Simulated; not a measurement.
Pyrite FeS2

All values below come from r²SCAN (PAW).

Numerical settings: plane-wave cutoff 600 eV, 8×8×8 k mesh, finite displacements, no spin polarisation, scalar-relativistic PAW data made under PBE.

Cell (relaxed at this level):

FeS2 is modelled in the cubic space group Pa-3 (No. 205), Pearson symbol cP12. Lattice parameters: a = b = c = 5.403 Å, α = β = γ = 90.00°. Fe on 4a sees 6 S at 2.258 Å (octahedral). S on 8c has 1 S at 2.153 Å and 3 Fe at 2.258 Å (tetrahedral). (Neighbours: up to the widest gap in distance over summed covalent radii, below 1.35, at either atom; cation-cation and far metal-metal contacts left out.)

```
Quantity                           Value
---------------------------------  -----
electronic dielectric constant ε∞   15.1
static dielectric constant          18.4
```

Measured, for comparison: static dielectric constant 24.1 (temperature not stated, not corrected to a static lattice, polycrystalline average of the tensor's eigenvalues; as tabulated in Petousis et al. (2017), doi:10.1038/sdata.2016.134). Computed (rounded) less measured: static dielectric constant -24 %.

Cost on a shared machine: about 40 core-minutes (a rough figure).
